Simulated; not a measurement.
In DFT-r²SCAN with PAW potentials, GeO2 in the rutile structure (P4_2/mnm) relaxes to a = 4.412 Å, c = 2.871 Å. Ge has 6 nearest neighbours from 1.88 Å (octahedral); O has 3 nearest neighbours from 1.88 Å (trigonal planar). Against the elements it lies at -1.78 eV/atom, with no fitted shifts.

It is gapped at this level: 2.49 eV (direct). The valence maximum lies at Γ and the conduction minimum at Γ. HSE06 on the same cell gives 3.72 eV. Gap from r²SCAN with spin–orbit coupling: 2.50 eV. The electron mass is 0.23, 0.28, 0.28 mₑ (principal values). The hole mass is 1.1, 1.1, 1.7 mₑ (principal values).

The bulk modulus is 239 GPa. The relaxed-ion elastic constants in GPa are C11 = 327, C12 = 185, C13 = 180, C33 = 586, C44 = 157, C66 = 261. The elastic constants imply a Debye temperature near 766 K. Perturbation theory gives ε∞ = 3.91 (xx = yy), 4.23 (zz). Letting the ions move raises it to ε0 = 14.3 (xx = yy), 10.5 (zz). Born charges are Ge +4.23, O -2.11 e. Without the LO–TO term the highest mode at Γ lies at 855 cm^-1. Bader charges are Ge +2.60, O -1.30 e.

Measured, for comparison: gap (eV) 4.68 [direct (forbidden), UV absorption; temperature not stated; as given in Kelsey A. Mengle, Sieun Chae, Emmanouil Kioupakis, Journal of Applied Physics (2019), arXiv:1905.10301] against 2.49 (2.50 with spin–orbit coupling); HSE06 3.72; a (Å) 4.397 [temperature not stated; as given in Shoichiro Saito, Tomoya Ono, Japanese Journal of Applied Physics (2011), arXiv:1008.4998] against 4.412; c (Å) 2.862 [room temperature; as given in Zenji Hiroi, Progress in Solid State Chemistry (2015), arXiv:1503.02262] against 2.871. The calculation is for a static lattice.

Symmetry was held in the r²SCAN relaxation. The references are the lowest solids computed at this level, not always the standard phases (solids in place of the gases). Spin–orbit coupling is left out wherever it is not named.

Potentials: the earlier of the program's two PAW sets. The files were generated under PBE; for other functionals the program regenerates the frozen cores, and for LDA and PBEsol the local potential too.
